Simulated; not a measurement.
# HO+ (singlet): wave-function methods side by side at distance O1–H2 = 1.133 Å, aug-cc-pVDZ

How much of the correlation energy of HO+ (singlet) does each wave-function method recover here?

The runs use an electronic-structure code, Gaussian basis; aug-cc-pVDZ, core rule «outside noble gas», up to 1 orbitals frozen.

The runs, in order: UHF; CCSD(T) on RHF; CCSD(T) on UHF; BCCD(T) on RHF; CISD; CCSDT(Q) on RHF; CCSDT(Q) on UHF; CASSCF and MRCISD+Q, 2 electrons in 2 orbitals; CASSCF and NEVPT2, 2 electrons in 2 orbitals; CASSCF and MRCISD+Q, 6 electrons in 5 orbitals; CASSCF and NEVPT2, 6 electrons in 5 orbitals; Full CI; Full CI in the symmetry of the determinant.

30 further runs of the same task are left out: 2 for a known fault of the program, 18 that didn't finish, 10 set aside as unsound or not needed.

### 1 The system

The geometry derives from a PBE0/def2-TZVP stationary point (not a proven minimum). One bond is set to the value named and the two fragments are kept rigid.

2 atoms, charge 1, spin multiplicity 1.

Atoms are counted from 1 here; the program's logs count them from 0.

Bond lengths: O1–H2 1.133 Å.

In the tables R marks a restricted determinant and U an unrestricted one; 'pair' is the active space of 2 electrons in 2 orbitals; 'valence' is the active space of 6 electrons in 5 orbitals; energies count from the table's Hartree-Fock row.

### 2 UHF

in.yaml

```yaml
crystal:
  periodic: [false, false, false]
  atoms:
    - {symbol: O, position_ang: [0.000000, 0.000000, 0.000000]}
    - {symbol: H, position_ang: [0.000000, 0.000000, 1.133000]}
basis:
  gaussian: {orbitals: aug-cc-pVDZ}
total_charge: 1
magnetization: {spin_polarized: true, initial_magnetization: 0}
hamiltonian: {xc: hf}
output: {orbitals: {seedname: orbitals}}
```

Started as:

```console
$ dft run in.yaml --threads 1 --pin off --events-out ev --progress --plain --max-ram 2393MiB
```

The log of the run:

```text
Functional definition: HF
  name "HF"
  cite "Fock, Z. Phys. 61, 126 (1930) doi:10.1007/BF01340294"
  parent pbe
  exchange = exact_x
  correlation = 0
268 factors; their error is unknown
mean field evaluation 1: about -2035.7314 eV, gradient 1.3e1 eV
mean field evaluation 2: about -2036.3876 eV, gradient 4.0e0 eV
mean field evaluation 4: about -2036.4483 eV, gradient 1.0e-1 eV
mean field evaluation 8: about -2036.4872 eV, gradient 2.2e-5 eV
mean field evaluation 16: about -2039.0613 eV, gradient 1.5e0 eV
mean field evaluation 32: about -2039.0076 eV, gradient 4.1e0 eV
mean field -2039.08297342 eV, -74.9349171330 hartree, gradient 7.4e-6 eV, S^2 1.007460; 2 other end points of the search recorded, 0 dependent functions left out
reference -2039.08297342 eV, -74.9349171330 hartree; 4, 4 occupied and 28, 28 virtual orbitals, 268 factors
Total energy: -2039.08297342 eV, -74.9349171330 hartree
```

Run time: 0.12 s. Hardware: 1 thread of Arm Neoverse V1, shared host.

From the report: ⟨S²⟩ of the determinant 1.007 (pure singlet: 0.00). The determinant is far from a pure spin state, so its energy mixes those of several spin states (harmless only where they are near-degenerate, as at dissociation).

The unrestricted solution breaks the spin symmetry, so the restricted determinant is unstable here.

### 3 CCSD(T) on RHF

Changes to in.yaml since step 2:

```diff
@@ -8,4 +8,3 @@
 total_charge: 1
-magnetization: {spin_polarized: true, initial_magnetization: 0}
-hamiltonian: {xc: hf}
-output: {orbitals: {seedname: orbitals}}
+magnetization: {spin_polarized: false}
+correlation: {method: ccsd_t, electrons: outside_noble_gas}
```

Same command.

The log of the run, cut to the lines that bear on the results:

```text
Functional definition: HF
  name "HF"
  cite "Fock, Z. Phys. 61, 126 (1930) doi:10.1007/BF01340294"
  parent pbe
[...]
304 factors; integrals over basis functions are off by at most 1.4e-3 eV
[...]
mean field -2036.48727552 eV, -74.8395269949 hartree, gradient 1.2e-6 eV, S^2 0.000000; 2 other end points of the search recorded, 0 dependent functions left out; unrestricted orbitals would lower it
unrestricted determinant -2039.08309926 eV, -74.9349217577 hartree, S^2 1.0075
1 core orbitals not correlated: weight in the atoms' cores, before any rotation towards them, 1.000 or more for the frozen orbitals, at most 0.000 for the correlated occupied ones
reference -2036.48727552 eV, -74.8395269949 hartree; 3, 3 occupied and 28, 28 virtual orbitals, 304 factors
second order -3.61038829 eV of doubles, -0.00000000 eV of singles
cycle   1  -4.08984541 eV  change   -4.8e-1 eV  update   5.2e-2
[...]
cycle  14  -4.59282429 eV  change    1.0e-6 eV  update   7.3e-7
perturbative correction -0.26367089 eV, -0.0096897266 hartree
Total energy: -2041.34377071 eV, -75.0179999010 hartree
```

It took 0.3 s on 1 thread of Arm Neoverse V1, shared host.

From the report: correlation -4.8565 eV; T1 0.009; largest double amplitude 0.40.

### 4 CCSD(T) on UHF

Changes to in.yaml since step 3:

```diff
@@ -8,3 +8,3 @@
 total_charge: 1
-magnetization: {spin_polarized: false}
+magnetization: {spin_polarized: true, initial_magnetization: 0}
 correlation: {method: ccsd_t, electrons: outside_noble_gas}
```

The command is unchanged.

The log of the run, cut to the lines that bear on the results:

```text
Functional definition: HF
  name "HF"
  cite "Fock, Z. Phys. 61, 126 (1930) doi:10.1007/BF01340294"
  parent pbe
[...]
304 factors; integrals over basis functions are off by at most 1.4e-3 eV
[...]
mean field -2039.08309926 eV, -74.9349217577 hartree, gradient 6.9e-7 eV, S^2 1.007460; 11 other end points of the search recorded, 0 dependent functions left out
determinant -2039.08309926 eV, -74.9349217577 hartree, with singles and doubles -2043.14486076 eV, -75.0841887396 hartree
determinant -2036.48727552 eV, -74.8395269949 hartree, with singles and doubles -2040.98804671 eV, -75.0049272854 hartree
determinant -2035.85941495 eV, -74.8164535444 hartree, with singles and doubles -2039.63575592 eV, -74.9552315153 hartree
1 core orbitals not correlated: weight in the atoms' cores, before any rotation towards them, 1.000 or more for the frozen orbitals, at most 0.000 for the correlated occupied ones
reference -2039.08309926 eV, -74.9349217577 hartree; 3, 3 occupied and 28, 28 virtual orbitals, 304 factors
second order -3.08978132 eV of doubles, -0.00000000 eV of singles
cycle   1  -4.05271997 eV  change   -1.6e-1 eV  update   1.7e-2
[...]
cycle  12  -4.11052263 eV  change   -4.5e-6 eV  update   2.1e-6
perturbative correction -0.35653426 eV, -0.0131023924 hartree
WARN: the results are in doubt because among natural orbitals full CI differs from the method by +2.619 eV
Total energy: -2043.55015615 eV, -75.0990830704 hartree
In doubt: among natural orbitals full CI differs from the method by +2.619 eV
```

It took 0.93 s on 1 thread of Arm Neoverse V1, shared host.

From the report: ⟨S²⟩ of the determinant 1.007 (pure singlet: 0.00); correlation -4.4671 eV; T1 0.009; largest double amplitude 0.38. The determinant is far from a pure spin state, so its energy mixes those of several spin states (harmless only where they are near-degenerate, as at dissociation). The program marks this result as in doubt; its last lines say why.

### 5 BCCD(T) on RHF

Changes to in.yaml since step 4:

```diff
@@ -8,3 +8,3 @@
 total_charge: 1
-magnetization: {spin_polarized: true, initial_magnetization: 0}
-correlation: {method: ccsd_t, electrons: outside_noble_gas}
+magnetization: {spin_polarized: false}
+correlation: {method: bccd_t, electrons: outside_noble_gas}
```

The command is unchanged.

The log of the run, cut to the lines that bear on the results:

```text
Functional definition: HF
  name "HF"
  cite "Fock, Z. Phys. 61, 126 (1930) doi:10.1007/BF01340294"
  parent pbe
[...]
304 factors; integrals over basis functions are off by at most 1.4e-3 eV
[...]
mean field -2036.48727552 eV, -74.8395269949 hartree, gradient 1.2e-6 eV, S^2 0.000000; 2 other end points of the search recorded, 0 dependent functions left out; unrestricted orbitals would lower it
unrestricted determinant -2039.08309926 eV, -74.9349217577 hartree, S^2 1.0075
1 core orbitals not correlated: weight in the atoms' cores, before any rotation towards them, 1.000 or more for the frozen orbitals, at most 0.000 for the correlated occupied ones
reference -2036.48727552 eV, -74.8395269949 hartree; 3, 3 occupied and 28, 28 virtual orbitals, 304 factors
second order -3.61038829 eV of doubles, -0.00000000 eV of singles
cycle   1  -4.09443120 eV  change   -4.8e-1 eV  update   5.2e-2
[...]
cycle  13  -4.59060145 eV  change    2.7e-6 eV  update   2.5e-6
perturbative correction -0.26526945 eV, -0.0097484724 hartree
Total energy: -2041.34314642 eV, -75.0179769588 hartree
```

Run time: 0.39 s. Hardware: 1 thread of Arm Neoverse V1, shared host.

From the report: correlation -4.8559 eV; largest double amplitude 0.40.

### 6 CISD

Changes to in.yaml since step 5:

```diff
@@ -8,3 +8,2 @@
 total_charge: 1
-magnetization: {spin_polarized: false}
-correlation: {method: bccd_t, electrons: outside_noble_gas}
+correlation: {active_space: {ras: {orbitals: [3, 0, 28], electrons: 6, max_holes: 2, max_particles: 2}, fixed_orbitals: true}}
```

Launched as before.

The log of the run:

```text
Functional definition: HF
  name "HF"
  cite "Fock, Z. Phys. 61, 126 (1930) doi:10.1007/BF01340294"
  parent pbe
  exchange = exact_x
  correlation = 0
304 factors; integrals over basis functions are off by at most 1.4e-3 eV
mean field evaluation 1: about -2035.7707 eV, gradient 1.9e1 eV
mean field evaluation 2: about -2035.7702 eV, gradient 1.9e1 eV
mean field evaluation 4: about -2036.4853 eV, gradient 7.2e-1 eV
mean field evaluation 8: about -2036.4873 eV, gradient 2.5e-4 eV
mean field evaluation 16: about -2036.4873 eV, gradient 5.9e-5 eV
mean field -2036.48727552 eV, -74.8395269949 hartree, gradient 1.2e-6 eV, S^2 0.000000; 2 other end points of the search recorded, 0 dependent functions left out
reference -2036.48727552 eV, -74.8395269949 hartree; 4, 4 occupied and 28, 28 virtual orbitals, 304 factors
state -2040.82854406 eV, -74.9990656710 hartree
Total energy: -2040.82854406 eV, -74.9990656710 hartree
```

Run time: 0.72 s. Hardware: 1 thread of Arm Neoverse V1, shared host.

From the report: 2,689 determinants.

### 7 CCSDT(Q) on RHF

Changes to in.yaml since step 6:

```diff
@@ -8,2 +8,3 @@
 total_charge: 1
-correlation: {active_space: {ras: {orbitals: [3, 0, 28], electrons: 6, max_holes: 2, max_particles: 2}, fixed_orbitals: true}}
+magnetization: {spin_polarized: false}
+correlation: {method: ccsdt_q, electrons: outside_noble_gas}
```

Same command.

The log of the run, cut to the lines that bear on the results:

```text
Functional definition: HF
  name "HF"
  cite "Fock, Z. Phys. 61, 126 (1930) doi:10.1007/BF01340294"
  parent pbe
[...]
487 factors; integrals over basis functions are off by at most 1.3e-7 eV
[...]
mean field -2036.48727468 eV, -74.8395269638 hartree, gradient 1.1e-6 eV, S^2 0.000000; 2 other end points of the search recorded, 0 dependent functions left out; unrestricted orbitals would lower it
unrestricted determinant -2039.08309867 eV, -74.9349217361 hartree, S^2 1.0075
1 core orbitals not correlated: weight in the atoms' cores, before any rotation towards them, 1.000 or more for the frozen orbitals, at most 0.000 for the correlated occupied ones
reference -2036.48727468 eV, -74.8395269638 hartree; 3, 3 occupied and 28, 28 virtual orbitals, 487 factors
second order -3.61040392 eV of doubles, -0.00000000 eV of singles
cycle   1  -4.08985148 eV  change   -4.8e-1 eV  update   5.5e-2
[...]
cycle  29  -5.08363246 eV  change   -7.5e-8 eV  update   5.0e-8
perturbative correction -0.01765069 eV, -0.0006486507 hartree
WARN: these amplitudes may be one of several solutions (largest doubles amplitude 0.95, level shift 0.00 eV)
Total energy: -2041.58855783 eV, -75.0269956617 hartree
```

It took 1.5 s on 1 thread of Arm Neoverse V1, shared host.

From the report: correlation -5.1013 eV; T1 0.009; largest double amplitude 0.95. The report flags that the cluster equations may have other roots.

### 8 CCSDT(Q) on UHF

Changes to in.yaml since step 7:

```diff
@@ -8,3 +8,3 @@
 total_charge: 1
-magnetization: {spin_polarized: false}
+magnetization: {spin_polarized: true, initial_magnetization: 0}
 correlation: {method: ccsdt_q, electrons: outside_noble_gas}
```

Launched as before.

The log of the run, cut to the lines that bear on the results:

```text
Functional definition: HF
  name "HF"
  cite "Fock, Z. Phys. 61, 126 (1930) doi:10.1007/BF01340294"
  parent pbe
[...]
487 factors; integrals over basis functions are off by at most 1.3e-7 eV
[...]
mean field -2039.08309867 eV, -74.9349217361 hartree, gradient 1.2e-6 eV, S^2 1.007460; 11 other end points of the search recorded, 0 dependent functions left out
determinant -2039.08309867 eV, -74.9349217361 hartree, with singles and doubles -2043.14486863 eV, -75.0841890289 hartree
determinant -2036.48727468 eV, -74.8395269638 hartree, with singles and doubles -2040.98805631 eV, -75.0049276380 hartree
determinant -2035.85941654 eV, -74.8164536027 hartree, with singles and doubles -2039.63575718 eV, -74.9552315615 hartree
1 core orbitals not correlated: weight in the atoms' cores, before any rotation towards them, 1.000 or more for the frozen orbitals, at most 0.000 for the correlated occupied ones
reference -2039.08309867 eV, -74.9349217361 hartree; 3, 3 occupied and 28, 28 virtual orbitals, 487 factors
second order -3.08979295 eV of doubles, -0.00000000 eV of singles
cycle   1  -3.50946058 eV  change   -4.2e-1 eV  update   4.8e-2
[...]
cycle   6  -4.84448471 eV  change    1.1e-7 eV  update   4.2e-8
perturbative correction -0.03328710 eV, -0.0012232782 hartree
WARN: in the space of 9 natural orbitals, full CI finds another state of this spin 0.578 eV below this run's state, or below the method's energy where it doesn't find this run's state
WARN: the results are in doubt because among natural orbitals full CI differs from the method by +2.798 eV
Total energy: -2043.96087048 eV, -75.1141765437 hartree
In doubt: among natural orbitals full CI differs from the method by +2.798 eV
```

Wall time 15 s (1 thread of Arm Neoverse V1, shared host).

From the report: ⟨S²⟩ of the determinant 1.007 (pure singlet: 0.00); correlation -4.8778 eV; T1 0.010; largest double amplitude 0.89. The determinant is far from a pure spin state, so its energy mixes those of several spin states (harmless only where they are near-degenerate, as at dissociation). Mind the lines of doubt at the end of the log.

### 9 CASSCF and MRCISD+Q, 2 electrons in 2 orbitals

Changes to in.yaml since step 8:

```diff
@@ -8,3 +8,2 @@
 total_charge: 1
-magnetization: {spin_polarized: true, initial_magnetization: 0}
-correlation: {method: ccsdt_q, electrons: outside_noble_gas}
+correlation: {method: fic_mrcisd_q, electrons: outside_noble_gas, active_space: {window: {electrons: 2, orbitals: 2}}}
```

The command is unchanged.

The log of the run, cut to the lines that bear on the results:

```text
Functional definition: HF
  name "HF"
  cite "Fock, Z. Phys. 61, 126 (1930) doi:10.1007/BF01340294"
  parent pbe
[...]
304 factors; integrals over basis functions are off by at most 1.4e-3 eV
[...]
mean field -2036.48727552 eV, -74.8395269949 hartree, gradient 1.2e-6 eV, S^2 0.000000; 2 other end points of the search recorded, 0 dependent functions left out; unrestricted orbitals would lower it
reference -2036.48727552 eV, -74.8395269949 hartree; 4, 4 occupied and 28, 28 virtual orbitals, 304 factors
state -2037.64296286 eV, -74.8819977211 hartree
contracted CI cycle   1: correlation 0.00000000 eV, 0.0000000000 hartree, residual 2.08e1 eV
contracted CI cycle   2: correlation -3.71061275 eV, -0.1363625036 hartree, residual 2.59e0 eV
contracted CI cycle   3: correlation -3.79158485 eV, -0.1393381731 hartree, residual 6.89e-1 eV
[...]
contracted CI cycle  13: correlation -3.78086253 eV, -0.1389441350 hartree, residual 2.82e-3 eV
contracted CI cycle  14: correlation -3.78086263 eV, -0.1389441390 hartree, residual 1.03e-3 eV
contracted CI cycle  15: correlation -3.78086265 eV, -0.1389441396 hartree, residual 5.13e-4 eV
contracted CI cycle  16: correlation -3.78086266 eV, -0.1389441399 hartree, residual 4.52e-4 eV
contracted CI cycle  17: correlation -3.78086266 eV, -0.1389441401 hartree, residual 3.46e-4 eV
contracted CI cycle  18: correlation -3.78086267 eV, -0.1389441402 hartree, residual 1.52e-4 eV
contracted CI cycle  19: correlation -3.78086267 eV, -0.1389441402 hartree, residual 4.99e-5 eV
contracted CI cycle  20: correlation -3.78086267 eV, -0.1389441402 hartree, residual 2.45e-5 eV
state -2037.15138743 eV, -74.8639326571 hartree; corrected -2041.46905079 eV, -75.0226038591 hartree
state -2037.64296286 eV, -74.8819977211 hartree; corrected -2041.59683749 eV, -75.0272999337 hartree
[...]
Total energy: -2041.59683749 eV, -75.0272999337 hartree
```

Run time: 0.93 s. Hardware: 1 thread of Arm Neoverse V1, shared host.

From the report: 2 determinants; active occupations 1.00, 1.00.

### 10 CASSCF and NEVPT2, 2 electrons in 2 orbitals

Changes to in.yaml since step 9:

```diff
@@ -8,2 +8,2 @@
 total_charge: 1
-correlation: {method: fic_mrcisd_q, electrons: outside_noble_gas, active_space: {window: {electrons: 2, orbitals: 2}}}
+correlation: {method: sc_nevpt2, electrons: outside_noble_gas, active_space: {window: {electrons: 2, orbitals: 2}}}
```

Same command.

The log of the run, cut to the lines that bear on the results:

```text
Functional definition: HF
  name "HF"
  cite "Fock, Z. Phys. 61, 126 (1930) doi:10.1007/BF01340294"
  parent pbe
[...]
304 factors; integrals over basis functions are off by at most 1.4e-3 eV
[...]
mean field -2036.48727552 eV, -74.8395269949 hartree, gradient 1.2e-6 eV, S^2 0.000000; 2 other end points of the search recorded, 0 dependent functions left out; unrestricted orbitals would lower it
reference -2036.48727552 eV, -74.8395269949 hartree; 4, 4 occupied and 28, 28 virtual orbitals, 304 factors
state -2037.64296286 eV, -74.8819977211 hartree
state -2037.64296286 eV, -74.8819977211 hartree; corrected -2041.07361789 eV, -75.0080719680 hartree
state -2037.12672506 eV, -74.8630263320 hartree
state -2037.12672506 eV, -74.8630263320 hartree; corrected -2040.20739066 eV, -74.9762387046 hartree
state -2037.64296286 eV, -74.8819977211 hartree; corrected -2041.07361789 eV, -75.0080719680 hartree
state -2037.15138743 eV, -74.8639326571 hartree
state -2037.15138743 eV, -74.8639326571 hartree; corrected -2040.19571046 eV, -74.9758094652 hartree
state -2037.64296286 eV, -74.8819977211 hartree; corrected -2041.07361789 eV, -75.0080719680 hartree
[...]
Total energy: -2041.07361789 eV, -75.0080719680 hartree
```

Run time: 0.39 s. Hardware: 1 thread of Arm Neoverse V1, shared host.

From the report: 2 determinants; active occupations 1.00, 1.00.

### 11 CASSCF and MRCISD+Q, 6 electrons in 5 orbitals

in.yaml

```yaml
crystal:
  periodic: [false, false, false]
  atoms:
    - {symbol: O, position_ang: [0.000000, 0.000000, 0.000000]}
    - {symbol: H, position_ang: [0.000000, 0.000000, 1.133000]}
basis:
  gaussian: {orbitals: aug-cc-pVDZ}
total_charge: 1
correlation: {method: fic_mrcisd_q, electrons: outside_noble_gas, active_space: {window: {electrons: 6, orbitals: 5}, shells: [{species: H, l: s, shell: 1}, {species: O, l: s, shell: 2}, {species: O, l: p, shell: 2}]}}
```

Same command.

The log of the run, cut to the lines that bear on the results:

```text
Functional definition: HF
  name "HF"
  cite "Fock, Z. Phys. 61, 126 (1930) doi:10.1007/BF01340294"
  parent pbe
[...]
487 factors; integrals over basis functions are off by at most 1.3e-7 eV
[...]
mean field -2036.48727468 eV, -74.8395269638 hartree, gradient 1.1e-6 eV, S^2 0.000000; 2 other end points of the search recorded, 0 dependent functions left out; unrestricted orbitals would lower it
reference -2036.48727468 eV, -74.8395269638 hartree; 4, 4 occupied and 28, 28 virtual orbitals, 487 factors
state -2038.32100053 eV, -74.9069151457 hartree
contracted CI cycle   1: correlation 0.00000000 eV, 0.0000000000 hartree, residual 1.95e1 eV
contracted CI cycle   2: correlation -3.08639446 eV, -0.1134229045 hartree, residual 3.00e0 eV
contracted CI cycle   3: correlation -3.16331573 eV, -0.1162497089 hartree, residual 5.09e-1 eV
[...]
contracted CI cycle   6: correlation -3.16615400 eV, -0.1163540134 hartree, residual 3.67e-3 eV
contracted CI cycle   7: correlation -3.16615412 eV, -0.1163540179 hartree, residual 6.20e-4 eV
contracted CI cycle   1: correlation 0.00000000 eV, 0.0000000000 hartree, residual 1.95e1 eV
contracted CI cycle   2: correlation -3.08639446 eV, -0.1134229045 hartree, residual 3.00e0 eV
contracted CI cycle   3: correlation -3.16331573 eV, -0.1162497089 hartree, residual 5.09e-1 eV
contracted CI cycle   4: correlation -3.16602245 eV, -0.1163491788 hartree, residual 1.12e-1 eV
contracted CI cycle   5: correlation -3.16614989 eV, -0.1163538625 hartree, residual 2.04e-2 eV
contracted CI cycle   6: correlation -3.16615400 eV, -0.1163540134 hartree, residual 3.67e-3 eV
contracted CI cycle   7: correlation -3.16615412 eV, -0.1163540179 hartree, residual 6.20e-4 eV
state -2038.32100053 eV, -74.9069151457 hartree; corrected -2041.58630111 eV, -75.0269127290 hartree
Total energy: -2041.58630111 eV, -75.0269127290 hartree
Checks for a lower state left out: starts, orbital_swaps
```

Run time: 0.6 s. Hardware: 1 thread of Arm Neoverse V1, shared host.

From the report: 24 determinants; active occupations 2.00, 1.97, 1.00, 1.00, 0.03.

### 12 CASSCF and NEVPT2, 6 electrons in 5 orbitals

in.yaml

```yaml
crystal:
  periodic: [false, false, false]
  atoms:
    - {symbol: O, position_ang: [0.000000, 0.000000, 0.000000]}
    - {symbol: H, position_ang: [0.000000, 0.000000, 1.133000]}
basis:
  gaussian: {orbitals: aug-cc-pVDZ}
total_charge: 1
correlation: {method: sc_nevpt2, electrons: outside_noble_gas, active_space: {window: {electrons: 6, orbitals: 5}, shells: [{species: H, l: s, shell: 1}, {species: O, l: s, shell: 2}, {species: O, l: p, shell: 2}]}}
```

Launched as before.

The log of the run:

```text
Functional definition: HF
  name "HF"
  cite "Fock, Z. Phys. 61, 126 (1930) doi:10.1007/BF01340294"
  parent pbe
  exchange = exact_x
  correlation = 0
487 factors; integrals over basis functions are off by at most 1.3e-7 eV
mean field evaluation 1: about -2035.7704 eV, gradient 1.9e1 eV
mean field evaluation 2: about -2035.7701 eV, gradient 1.9e1 eV
mean field evaluation 4: about -2036.4853 eV, gradient 7.2e-1 eV
mean field evaluation 8: about -2036.4873 eV, gradient 2.4e-4 eV
mean field evaluation 16: about -2036.4873 eV, gradient 6.6e-5 eV
mean field -2036.48727468 eV, -74.8395269638 hartree, gradient 1.1e-6 eV, S^2 0.000000; 2 other end points of the search recorded, 0 dependent functions left out; unrestricted orbitals would lower it
reference -2036.48727468 eV, -74.8395269638 hartree; 4, 4 occupied and 28, 28 virtual orbitals, 487 factors
state -2038.32100053 eV, -74.9069151457 hartree
state -2038.32100053 eV, -74.9069151457 hartree; corrected -2041.04414928 eV, -75.0069890166 hartree
Total energy: -2041.04414928 eV, -75.0069890166 hartree
Checks for a lower state left out: starts, orbital_swaps
```

Run time: 0.24 s. Hardware: 1 thread of Arm Neoverse V1, shared host.

From the report: 24 determinants; active occupations 2.00, 1.97, 1.00, 1.00, 0.03.

[end of part 1 of 2]
